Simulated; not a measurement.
# CHN (singlet): correlated methods under varied settings, part 2 of 2

Gaussian basis; the settings change from run to run. The steps go on from the part before.

## 7. HF/def2-SVP

File in.yaml:

```yaml
crystal:
  periodic: [false, false, false]
  atoms:
    - {symbol: N, position_ang: [0.000000, 0.000000, 0.055493]}
    - {symbol: C, position_ang: [0.000000, 0.000000, -1.107975]}
    - {symbol: H, position_ang: [0.000000, 0.000000, 1.052482]}
basis:
  gaussian: {orbitals: def2-SVP}
magnetization: {spin_polarized: true, initial_magnetization: 0}
hamiltonian: {xc: hf}
output: {orbitals: {seedname: orbitals}}
```

Started as:

```console
> dft run in.yaml --threads 1 --pin off --events-out ev --progress --plain --max-ram 2393MiB
```

What it wrote:

```text
Functional definition: HF
  name "HF"
  cite "Fock, Z. Phys. 61, 126 (1930) doi:10.1007/BF01340294"
  parent pbe
  exchange = exact_x
  correlation = 0
341 factors; integrals over basis functions are off by at most 1.3e-3 eV
mean field evaluation 1: about -2524.0115 eV, gradient 1.3e1 eV
mean field evaluation 2: about -2524.0133 eV, gradient 1.3e1 eV
mean field evaluation 4: about -2524.7992 eV, gradient 2.1e0 eV
mean field evaluation 8: about -2524.8203 eV, gradient 5.1e-5 eV
mean field -2524.82028656 eV, -92.7854341463 hartree, gradient 5.1e-5 eV, S^2 0.000000; 0 other end points of the search recorded, 0 dependent functions left out
reference -2524.82028656 eV, -92.7854341463 hartree; 7, 7 occupied and 26, 26 virtual orbitals, 341 factors
Total energy: -2524.82028656 eV, -92.7854341463 hartree
```

Wall time 0.12 s (1 thread of Arm Neoverse V1, shared host).

From the report: ⟨S²⟩ of the determinant 0.000 (pure singlet: 0.00).

## 8. CCSDT(Q) on RHF/cc-pVDZ

File in.yaml:

```yaml
crystal:
  periodic: [false, false, false]
  atoms:
    - {symbol: N, position_ang: [0.000000, 0.000000, 0.055493]}
    - {symbol: C, position_ang: [0.000000, 0.000000, -1.107975]}
    - {symbol: H, position_ang: [0.000000, 0.000000, 1.052482]}
basis:
  gaussian: {orbitals: cc-pVDZ}
magnetization: {spin_polarized: false}
correlation: {method: ccsdt_q, electrons: outside_noble_gas}
```

Launched as before.

What it wrote:

```text
Functional definition: HF
  name "HF"
  cite "Fock, Z. Phys. 61, 126 (1930) doi:10.1007/BF01340294"
  parent pbe
  exchange = exact_x
  correlation = 0
576 factors; integrals over basis functions are off by at most 2.4e-7 eV
mean field evaluation 1: about -2526.2158 eV, gradient 1.8e1 eV
mean field evaluation 2: about -2526.2166 eV, gradient 1.8e1 eV
mean field evaluation 4: about -2526.9979 eV, gradient 2.9e0 eV
mean field evaluation 8: about -2527.0192 eV, gradient 5.6e-5 eV
mean field evaluation 16: about -2527.0181 eV, gradient 9.2e-2 eV
mean field -2527.01921691 eV, -92.8662433464 hartree, gradient 2.0e-6 eV, S^2 0.000000; 0 other end points of the search recorded, 0 dependent functions left out
2 core orbitals not correlated: weight in the atoms' cores, before any rotation towards them, 1.000 or more for the frozen orbitals, at most 0.000 for the correlated occupied ones
reference -2527.01921691 eV, -92.8662433464 hartree; 5, 5 occupied and 26, 26 virtual orbitals, 576 factors
second order -7.36867483 eV of doubles, -0.00000000 eV of singles
cycle   1  -7.43813169 eV  change   -6.9e-2 eV  update   9.3e-2
cycle   2  -7.83776369 eV  change   -4.0e-1 eV  update   4.7e-2
cycle   3  -8.10554447 eV  change   -2.7e-1 eV  update   2.0e-2
cycle   4  -8.08037112 eV  change    2.5e-2 eV  update   5.4e-3
cycle   5  -8.07470029 eV  change    5.7e-3 eV  update   2.3e-3
cycle   6  -8.07848589 eV  change   -3.8e-3 eV  update   6.9e-4
cycle   7  -8.07853314 eV  change   -4.7e-5 eV  update   2.7e-4
cycle   8  -8.07819091 eV  change    3.4e-4 eV  update   1.1e-4
cycle   9  -8.07814741 eV  change    4.4e-5 eV  update   4.2e-5
cycle  10  -8.07816035 eV  change   -1.3e-5 eV  update   1.6e-5
cycle  11  -8.07815167 eV  change    8.7e-6 eV  update   7.2e-6
cycle  12  -8.07816172 eV  change   -1.0e-5 eV  update   2.4e-6
cycle  13  -8.07816382 eV  change   -2.1e-6 eV  update   9.8e-7
cycle  14  -8.07816377 eV  change    4.1e-8 eV  update   3.5e-7
perturbative correction -0.02590712 eV, -0.0009520692 hartree
Total energy: -2535.12328781 eV, -93.1640624587 hartree
```

Wall time 2.1 s (1 thread of Arm Neoverse V1, shared host).

From the report: correlation -8.1041 eV; T1 0.016; largest double amplitude 0.09.

## 9. CCSDT(Q)/B on RHF/def2-SVP

Changes to in.yaml since step 8:

```diff
@@ -7,4 +7,5 @@
 basis:
-  gaussian: {orbitals: cc-pVDZ}
+  gaussian: {orbitals: def2-SVP}
 magnetization: {spin_polarized: false}
-correlation: {method: ccsdt_q, electrons: outside_noble_gas}
+hamiltonian: {pseudopotentials: {relativity: none}}
+correlation: {method: ccsdt_q_b, electrons: outside_noble_gas}
```

Same command.

What it wrote:

```text
Functional definition: HF
  name "HF"
  cite "Fock, Z. Phys. 61, 126 (1930) doi:10.1007/BF01340294"
  parent pbe
  exchange = exact_x
  correlation = 0
581 factors; integrals over basis functions are off by at most 1.3e-7 eV
mean field evaluation 1: about -2524.0115 eV, gradient 1.8e1 eV
mean field evaluation 2: about -2524.0133 eV, gradient 1.8e1 eV
mean field evaluation 4: about -2524.7993 eV, gradient 2.9e0 eV
mean field evaluation 8: about -2524.8203 eV, gradient 5.8e-5 eV
mean field evaluation 16: about -2524.8182 eV, gradient 9.0e-2 eV
mean field -2524.82029872 eV, -92.7854345935 hartree, gradient 1.9e-6 eV, S^2 0.000000; 0 other end points of the search recorded, 0 dependent functions left out
2 core orbitals not correlated: weight in the atoms' cores, before any rotation towards them, 1.000 or more for the frozen orbitals, at most 0.000 for the correlated occupied ones
reference -2524.82029872 eV, -92.7854345935 hartree; 5, 5 occupied and 26, 26 virtual orbitals, 581 factors
second order -7.38167482 eV of doubles, -0.00000000 eV of singles
cycle   1  -7.42406891 eV  change   -4.2e-2 eV  update   9.4e-2
cycle   2  -7.83243627 eV  change   -4.1e-1 eV  update   4.8e-2
cycle   3  -8.09917154 eV  change   -2.7e-1 eV  update   2.0e-2
cycle   4  -8.07712087 eV  change    2.2e-2 eV  update   5.4e-3
cycle   5  -8.07022104 eV  change    6.9e-3 eV  update   2.3e-3
cycle   6  -8.07395720 eV  change   -3.7e-3 eV  update   6.6e-4
cycle   7  -8.07404881 eV  change   -9.2e-5 eV  update   2.5e-4
cycle   8  -8.07372121 eV  change    3.3e-4 eV  update   1.0e-4
cycle   9  -8.07370744 eV  change    1.4e-5 eV  update   3.7e-5
cycle  10  -8.07371813 eV  change   -1.1e-5 eV  update   1.4e-5
cycle  11  -8.07371477 eV  change    3.4e-6 eV  update   6.7e-6
cycle  12  -8.07372283 eV  change   -8.1e-6 eV  update   2.5e-6
cycle  13  -8.07372523 eV  change   -2.4e-6 eV  update   9.8e-7
cycle  14  -8.07372512 eV  change    1.2e-7 eV  update   3.7e-7
perturbative correction -0.02214951 eV, -0.0008139796 hartree
Total energy: -2532.91617335 eV, -93.0829524985 hartree
```

Wall time 2.5 s (1 thread of Arm Neoverse V1, shared host).

From the report: correlation -8.0959 eV; T1 0.017; largest double amplitude 0.09.

## 10. BCCD(T)/pcseg-2

File in.yaml:

```yaml
crystal:
  periodic: [false, false, false]
  atoms:
    - {symbol: N, position_ang: [0.000000, 0.000000, 0.055493]}
    - {symbol: C, position_ang: [0.000000, 0.000000, -1.107975]}
    - {symbol: H, position_ang: [0.000000, 0.000000, 1.052482]}
basis:
  gaussian: {orbitals: pcseg-2}
magnetization: {spin_polarized: false}
hamiltonian: {xc: {name: PBE}}
correlation: {method: bccd_t, electrons: outside_noble_gas}
accuracy: high
```

Launched as before.

What it wrote:

```text
Functional definition: PBE
  name "PBE"
  cite "Perdew, Burke & Ernzerhof, Phys. Rev. Lett. 77, 3865 (1996) doi:10.1103/PhysRevLett.77.3865"
  parent pbe
  parameter kappa = 0.804
  parameter beta = 0.06672455060314922
  exchange = pbe_x(kappa = kappa, mu = beta*pi^2/3)
  correlation = pbe_c(beta = beta)
1094 factors; integrals over basis functions are off by at most 3.4e-9 eV
mean field evaluation 1: about -2534.3623 eV, gradient 5.1e1 eV
mean field evaluation 2: about -2534.3585 eV, gradient 5.1e1 eV
mean field evaluation 4: about -2537.3506 eV, gradient 3.0e1 eV
mean field evaluation 8: about -2539.4649 eV, gradient 5.2e-1 eV
mean field evaluation 16: about -2539.4656 eV, gradient 4.9e-7 eV
mean field -2539.46557621 eV, -93.3236386142 hartree, gradient 2.1e-9 eV, S^2 0.000000; 0 other end points of the search recorded, 0 dependent functions left out
2 core orbitals not correlated: weight in the atoms' cores, before any rotation towards them, 1.000 or more for the frozen orbitals, at most 0.000 for the correlated occupied ones
reference -2527.24664828 eV, -92.8746012948 hartree; 5, 5 occupied and 67, 67 virtual orbitals, 1094 factors
second order -9.35625421 eV of doubles, -0.33188134 eV of singles
cycle   1  -9.12801763 eV  change    5.5e-1 eV  update   9.4e-2
cycle   2  -9.41375891 eV  change   -2.9e-1 eV  update   3.9e-2
cycle   3  -9.49938974 eV  change   -8.6e-2 eV  update   1.2e-2
cycle   4  -9.51293411 eV  change   -1.4e-2 eV  update   4.6e-3
cycle   5  -9.51234590 eV  change    5.9e-4 eV  update   1.1e-3
cycle   6  -9.51318264 eV  change   -8.4e-4 eV  update   3.0e-4
cycle   7  -9.51317741 eV  change    5.2e-6 eV  update   8.4e-5
cycle   8  -9.51318469 eV  change   -7.3e-6 eV  update   2.1e-5
cycle   9  -9.51319604 eV  change   -1.1e-5 eV  update   7.7e-6
cycle  10  -9.51319385 eV  change    2.2e-6 eV  update   2.4e-6
cycle  11  -9.51319185 eV  change    2.0e-6 eV  update   5.3e-7
cycle  12  -9.51319226 eV  change   -4.0e-7 eV  update   1.6e-7
cycle  13  -9.51319209 eV  change    1.7e-7 eV  update   6.5e-8
cycle  14  -9.51319207 eV  change    1.5e-8 eV  update   3.2e-8
cycle  15  -9.51319173 eV  change    3.4e-7 eV  update   1.1e-7
cycle  16  -9.51319172 eV  change    1.3e-8 eV  update   2.8e-8
cycle  17  -9.51319169 eV  change    2.5e-8 eV  update   1.0e-8
cycle  18  -9.51319169 eV  change   4.9e-10 eV  update   3.8e-9
cycle  19  -9.51319169 eV  change   9.4e-10 eV  update   1.6e-9
cycle  20  -9.51319169 eV  change  -6.6e-10 eV  update  6.0e-10
perturbative correction -0.47661464 eV, -0.0175152650 hartree
Total energy: -2537.23645461 eV, -93.2417199063 hartree
```

It took 4.8 s on 1 thread of Arm Neoverse V1, shared host; peak memory 0.33 GiB.

From the report: correlation -9.9898 eV; largest double amplitude 0.06.

## 11. All runs side by side

| level | correlated | functions | energy (eV) | time |
| --- | --- | --- | --- | --- |
| MP2 on RHF/6-31G* | outside noble gas | 32 | -2534.0444 | 0.12 s |
| CCSD(T) on UHF/6-31G | outside noble gas | 20 | -2531.1851 | 0.33 s |
| BCCD(T) on RHF/STO-3G | valence | 11 | -2497.6518 | 0.18 s |
| CCSD on RHF/def2-SVPD | outside noble gas | 48 | -2532.9700 | 0.45 s |
| BCCD on UHF/6-31G* | valence | 32 | -2534.3838 | 0.42 s |
| HF/def2-SVP |  | 33 | -2524.8203 | 0.12 s |
| CCSDT(Q) on RHF/cc-pVDZ | outside noble gas | 33 | -2535.1233 | 2.1 s |
| CCSDT(Q)/B on RHF/def2-SVP | outside noble gas | 33 | -2532.9162 | 2.5 s |
| BCCD(T)/pcseg-2 (on PBE orbitals) | outside noble gas | 74 | -2537.2365 | 4.8 s |

## 12. Summary of results

This closing draws on all 2 parts.

```
quantity                                     value
    runs                                         9
quickest                 MP2 on RHF/6-31G*, 0.12 s
 slowest  BCCD(T)/pcseg-2 (on PBE orbitals), 4.8 s
```

What this shows: Total energies in different bases, with other cores or another treatment of relativity can't be set against each other. BCCD(T)/pcseg-2 (on PBE orbitals) took 40 times as long as MP2 on RHF/6-31G*; the jobs differ in more than the method.
